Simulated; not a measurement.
# H2F (doublet): correlated methods under varied settings at distance H1–H2 along a hydrogen transfer = 0.745 Å

Aim: run H2F (doublet) at one geometry under a spread of methods and options, and see what each costs and gives.

The runs use an electronic-structure code, Gaussian basis; the settings change from run to run.

4 further runs of the same task are left out: 4 that didn't finish.

## 1. The geometry

The geometry derives from fragments relaxed apart (PBE0/def2-TZVP) and kept rigid, so it is no stationary point. A hydrogen atom is moved between rigid fragments.

3 atoms, charge 0, spin multiplicity 2.

Atoms are counted from 1 here; the program's logs count them from 0.

Bond lengths: H1–H2 0.745 Å.

Geometry (Å):

```
H     0.0000    0.0000   -0.9603
H     0.0000    0.0000   -0.2153
F     0.0000    0.0000    1.1757
```

## 2. CCSD/def2-SVPD

Contents of in.yaml:

```yaml
crystal:
  periodic: [false, false, false]
  atoms:
    - {symbol: H, position_ang: [0.000000, 0.000000, -0.960333]}
    - {symbol: H, position_ang: [0.000000, 0.000000, -0.215333]}
    - {symbol: F, position_ang: [0.000000, 0.000000, 1.175667]}
basis:
  gaussian: {orbitals: def2-SVPD}
magnetization: {spin_polarized: true, initial_magnetization: 1}
hamiltonian: {xc: {name: r2SCAN}}
correlation: {method: ccsd, electrons: valence}
```

Started as:

```bash
$ dft run in.yaml --threads 1 --pin off --events-out ev --progress --plain --max-ram 2393MiB
```

What it wrote (excerpt; [...] marks lines left out):

```text
Functional definition: r2SCAN
  name "r2SCAN"
  cite "Furness, Kaplan, Ning, Perdew & Sun, J. Phys. Chem. Lett. 11, 8208 (2020) doi:10.1021/acs.jpclett.0c02405"
  cite "Furness, Kaplan, Ning, Perdew & Sun, J. Phys. Chem. Lett. 11, 9248 (2020) doi:10.1021/acs.jpclett.0c03077"
  parent r2scan
[...]
379 factors; integrals over basis functions are off by at most 1.1e-3 eV
[...]
mean field -2742.58473322 eV, -100.7881299551 hartree, gradient 1.4e-6 eV, S^2 0.757972; 2 other end points of the search recorded, 0 dependent functions left out
1 core orbitals not correlated: weight in the atoms' cores, before any rotation towards them, 1.000 or more for the frozen orbitals, at most 0.000 for the correlated occupied ones
reference -2731.29798323 eV, -100.3733495434 hartree; 5, 4 occupied and 33, 34 virtual orbitals, 379 factors
second order -5.90154375 eV of doubles, -0.25359074 eV of singles
cycle   1  -6.07554517 eV  change    8.8e-2 eV  update   6.0e-2
[...]
cycle  11  -6.30770896 eV  change   -9.3e-6 eV  update   6.5e-6
Total energy: -2737.60569219 eV, -100.6051535723 hartree
```

It took 1.7 s on 1 thread of Arm Neoverse V1, shared host.

From the report: ⟨S²⟩ of the determinant 0.758 (pure doublet: 0.75); correlation -6.3077 eV; T1 0.021; largest double amplitude 0.05. The orbitals are Kohn-Sham ones, so correlation energy and T1 don't compare with those on Hartree-Fock orbitals.

## 3. MRCISD+Q(3,4)/6-31G*

Contents of in.yaml:

```yaml
crystal:
  periodic: [false, false, false]
  atoms:
    - {symbol: H, position_ang: [0.000000, 0.000000, -0.960333]}
    - {symbol: H, position_ang: [0.000000, 0.000000, -0.215333]}
    - {symbol: F, position_ang: [0.000000, 0.000000, 1.175667]}
basis:
  gaussian: {orbitals: "6-31G*"}
magnetization: {spin_polarized: false, initial_magnetization: 1}
correlation: {method: fic_mrcisd_q, electrons: outside_noble_gas, active_space: {window: {electrons: 3, orbitals: 4}}}
accuracy: high
scf: {lower_state_search: light}
```

The command is unchanged.

What it wrote (excerpt; [...] marks lines left out):

```text
Functional definition: HF
  name "HF"
  cite "Fock, Z. Phys. 61, 126 (1930) doi:10.1007/BF01340294"
  parent pbe
[...]
297 factors; integrals over basis functions are off by at most 1.9e-9 eV
[...]
mean field -2733.65147898 eV, -100.4598389171 hartree, gradient 6.6e-8 eV, S^2 0.750000; 7 other end points of the search recorded, 0 dependent functions left out
reference -2733.65147898 eV, -100.4598389171 hartree; 6, 5 occupied and 13, 14 virtual orbitals, 297 factors
state -2734.41109376 eV, -100.4877542454 hartree
contracted CI cycle   1: correlation 0.00000000 eV, 0.0000000000 hartree, residual 2.25e1 eV
contracted CI cycle   2: correlation -3.80935199 eV, -0.1399911037 hartree, residual 2.65e0 eV
contracted CI cycle   3: correlation -3.88423630 eV, -0.1427430511 hartree, residual 5.34e-1 eV
contracted CI cycle   4: correlation -3.88742512 eV, -0.1428602381 hartree, residual 1.01e-1 eV
contracted CI cycle   5: correlation -3.88755343 eV, -0.1428649536 hartree, residual 3.17e-2 eV
contracted CI cycle   6: correlation -3.88756920 eV, -0.1428655330 hartree, residual 1.35e-2 eV
contracted CI cycle   7: correlation -3.88757129 eV, -0.1428656100 hartree, residual 5.33e-3 eV
contracted CI cycle   8: correlation -3.88757160 eV, -0.1428656213 hartree, residual 1.39e-3 eV
contracted CI cycle   9: correlation -3.88757162 eV, -0.1428656221 hartree, residual 3.41e-4 eV
contracted CI cycle  10: correlation -3.88757163 eV, -0.1428656222 hartree, residual 8.78e-5 eV
contracted CI cycle  11: correlation -3.88757163 eV, -0.1428656222 hartree, residual 2.17e-5 eV
contracted CI cycle  12: correlation -3.88757163 eV, -0.1428656222 hartree, residual 5.98e-6 eV
state -2734.41109376 eV, -100.4877542454 hartree; corrected -2738.42471569 eV, -100.6352521308 hartree
Total energy: -2738.42471569 eV, -100.6352521308 hartree
```

Wall time 0.51 s (1 thread of Arm Neoverse V1, shared host).

From the report: 24 determinants; active occupations 1.97, 1.00, 0.03, 0.01.

## 4. NEVPT2(11,7)/6-31++G**

Contents of in.yaml:

```yaml
crystal:
  periodic: [false, false, false]
  atoms:
    - {symbol: H, position_ang: [0.000000, 0.000000, -0.960333]}
    - {symbol: H, position_ang: [0.000000, 0.000000, -0.215333]}
    - {symbol: F, position_ang: [0.000000, 0.000000, 1.175667]}
basis:
  gaussian: {orbitals: "6-31++G**"}
magnetization: {spin_polarized: false, initial_magnetization: 1}
correlation: {method: sc_nevpt2, electrons: all, active_space: {window: {electrons: 11, orbitals: 7}, states: [{multiplicity: 2, weights: [1, 1, 1]}, {multiplicity: 4, weights: [1]}]}}
```

Launched as before.

What it wrote (excerpt; [...] marks lines left out):

```text
Functional definition: HF
  name "HF"
  cite "Fock, Z. Phys. 61, 126 (1930) doi:10.1007/BF01340294"
  parent pbe
[...]
448 factors; integrals over basis functions are off by at most 2.3e-7 eV
[...]
mean field -2733.96857201 eV, -100.4714918709 hartree, gradient 2.1e-6 eV, S^2 0.750000; 7 other end points of the search recorded, 0 dependent functions left out
reference -2733.96857201 eV, -100.4714918709 hartree; 6, 5 occupied and 25, 26 virtual orbitals, 448 factors
state -2734.08092110 eV, -100.4756206240 hartree
state -2733.52755689 eV, -100.4552848640 hartree
state -2733.51621137 eV, -100.4548679242 hartree
state -2734.08092110 eV, -100.4756206240 hartree; corrected -2737.57624208 eV, -100.6040713005 hartree
state -2733.52755689 eV, -100.4552848640 hartree; corrected -2736.80910123 eV, -100.5758793944 hartree
state -2733.51621137 eV, -100.4548679242 hartree; corrected -2736.79683831 eV, -100.5754287402 hartree
state -2723.39891832 eV, -100.0830642620 hartree
state -2723.39891832 eV, -100.0830642620 hartree; corrected -2726.46662091 eV, -100.1958002530 hartree
Total energy: -2734.41220063 eV, -100.4877949220 hartree
```

Wall time 0.6 s (1 thread of Arm Neoverse V1, shared host).

From the report: 75 determinants; active occupations (of the averaged states) 2.00, 2.00, 1.89, 1.75, 1.61, 1.50, 0.26.

## 5. CCSDT on UHF/6-31G*

Contents of in.yaml:

```yaml
crystal:
  periodic: [false, false, false]
  atoms:
    - {symbol: H, position_ang: [0.000000, 0.000000, -0.960333]}
    - {symbol: H, position_ang: [0.000000, 0.000000, -0.215333]}
    - {symbol: F, position_ang: [0.000000, 0.000000, 1.175667]}
basis:
  gaussian: {orbitals: "6-31G*"}
magnetization: {spin_polarized: true, initial_magnetization: 1}
correlation: {method: ccsdt, electrons: valence}
scf: {lower_state_search: off}
output: {forces: true}
```

The command is unchanged.

What it wrote (excerpt; [...] marks lines left out):

```text
Functional definition: HF
  name "HF"
  cite "Fock, Z. Phys. 61, 126 (1930) doi:10.1007/BF01340294"
  parent pbe
[...]
283 factors; integrals over basis functions are off by at most 1.6e-7 eV
[...]
mean field -2733.82174852 eV, -100.4660962070 hartree, gradient 6.5e-7 eV, S^2 0.767140; 0 other end points of the search recorded, 0 dependent functions left out
1 core orbitals not correlated: weight in the atoms' cores, before any rotation towards them, 1.000 or more for the frozen orbitals, at most 0.000 for the correlated occupied ones
reference -2733.82174852 eV, -100.4660962070 hartree; 5, 4 occupied and 13, 14 virtual orbitals, 283 factors
second order -4.09084876 eV of doubles, -0.00000000 eV of singles
cycle   1  -4.38665507 eV  change   -3.0e-1 eV  update   5.4e-2
[...]
cycle  14  -4.67388882 eV  change   -1.3e-7 eV  update   2.9e-7
[...]
Total energy: -2738.49563733 eV, -100.6378584530 hartree
Atom 0 at     0.000000     0.000000    -0.960333 Å, force    -0.000000     0.000000    -1.344816 eV/Å
Atom 1 at     0.000000     0.000000    -0.215333 Å, force    -0.000000    -0.000000     0.732862 eV/Å
Atom 2 at     0.000000     0.000000     1.175667 Å, force     0.000000     0.000000     0.611954 eV/Å
Dipole moment:     0.000000    -0.000000    -0.162958 e Å
Checks for a lower state left out: starts, cluster_reference, orbital_swaps, neighbouring_geometries, increment
```

Run time: 3.6 s. Hardware: 1 thread of Arm Neoverse V1, shared host.

From the report: ⟨S²⟩ of the determinant 0.767 (pure doublet: 0.75); correlation -4.6739 eV; T1 0.026; largest double amplitude 0.07.

## 6. The runs in one table

```csv
level,correlated,functions,energy (eV),time
CCSD/def2-SVPD (on r2SCAN orbitals),valence,39,-2737.6057,1.7 s
"MRCISD+Q(3,4)/6-31G*",outside noble gas,19,-2738.4247,0.51 s
"NEVPT2(11,7)/6-31++G** (mean of several states)",all,31,-2734.4122,0.6 s
CCSDT on UHF/6-31G*,valence,19,-2738.4956,3.6 s
```

## 7. Results

```
quantity                         value
    runs                             4
quickest  MRCISD+Q(3,4)/6-31G*, 0.51 s
 slowest    CCSDT on UHF/6-31G*, 3.6 s
```

In words: Total energies in different bases, with other cores or another treatment of relativity can't be set against each other. CCSDT on UHF/6-31G* took 7 times as long as MRCISD+Q(3,4)/6-31G*; the jobs differ in more than the method.
